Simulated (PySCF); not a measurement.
**Isomerisation enthalpies of C3H3NO**

**Experimental background.**

CRC Handbook of Chemistry and Physics lists, for the gas at 298.15 K: enthalpy of formation of `c1cocn1` (oxazole) -15.5 kJ/mol; enthalpy of formation of `c1cnoc1` (isoxazole) 78.6 kJ/mol.

The runs below try to reproduce these values; the comparison stands at the end.

Differences of these values give the isomerisation enthalpies. Geometries: PBE0-D3(BJ)/def2-TZVP; runs in PySCF, gas phase, with a dispersion term only where the level names one. Total electronic energies (Eh):

```
 SMILES  PBE0-D3(BJ)/def2-TZVP  B97-2/pcSseg-2  KT3/pcSseg-2  PBE0/pcSseg-2  CAM-B3LYP/aug-cc-pVTZ  PBE0/aug-cc-pVTZ
c1cocn1             -245.89467      -246.07803    -249.86955     -245.88952             -246.05428        -245.88513
c1cnoc1             -245.85823      -246.04152    -249.83670     -245.85271             -246.01645        -245.84857
```

Geometry of `c1cocn1` (Å):
```
atom  x, y, z in Å
C1    -0.514    0.398    0.778
C2    -0.844    0.201   -0.514
O3     0.222   -0.370   -1.134
C4     1.148   -0.485   -0.166
N5     0.777   -0.050    0.986
H6    -1.105    0.827    1.571
H7    -1.717    0.388   -1.116
H8     2.094   -0.923   -0.444
```

Geometry of `c1cnoc1` (Å):
```
atom  x, y, z in Å
C1    -0.856    0.753    0.375
C2     0.200   -0.190    0.351
N3    -0.238   -1.410    0.225
O4    -1.606   -1.309    0.162
C5    -1.955   -0.026    0.251
H6    -0.804    1.824    0.468
H7     1.264   -0.020    0.421
H8    -3.013    0.183    0.213
```

Zero-point and thermal terms are left out, so the computed numbers are electronic energies.

**Comparison with experiment**

Relative to `c1cocn1`, the lowest by measurement, in kJ/mol (measured: enthalpies at 298.15 K; computed: electronic energies):

```tsv
SMILES	measured	PBE0-D3(BJ)/def2-TZVP	B97-2/pcSseg-2	KT3/pcSseg-2	PBE0/pcSseg-2	CAM-B3LYP/aug-cc-pVTZ	PBE0/aug-cc-pVTZ
c1cocn1	0.0	0.0	0.0	0.0	0.0	0.0	0.0
c1cnoc1	94.1	95.7	95.9	86.2	96.7	99.3	96.0
```

Measured values: -15.5 kJ/mol (298.15 K; CRC Handbook of Chemistry and Physics) for the first row; the others come from the same table. Unsigned miss: PBE0-D3(BJ)/def2-TZVP 1.6, B97-2/pcSseg-2 1.8, PBE0/aug-cc-pVTZ 1.9, PBE0/pcSseg-2 2.6, CAM-B3LYP/aug-cc-pVTZ 5.2, KT3/pcSseg-2 7.9 kJ/mol. Where a level misses, the cause wasn't examined.

Wall time of the runs with 8 atoms in the input: B97-2/pcSseg-2 NMR shielding (2 runs), 13 to 14 s each; PBE0/pcSseg-2 NMR shielding (2 runs), 15 to 18 s each; KT3/pcSseg-2 NMR shielding (2 runs), 21 to 26 s each; TDDFT CAM-B3LYP/aug-cc-pVTZ (2 runs), 27 to 38 s each; TDDFT PBE0/aug-cc-pVTZ (2 runs), 28 to 38 s each; PBE0-D3(BJ)/def2-TZVP geometry optimisation (2 runs), 61 to 84 s each. They ran on one thread of AMD EPYC 7R43 or Arm Neoverse V2. This isn't a like-for-like benchmark. The hosts were shared, so the times are rough.
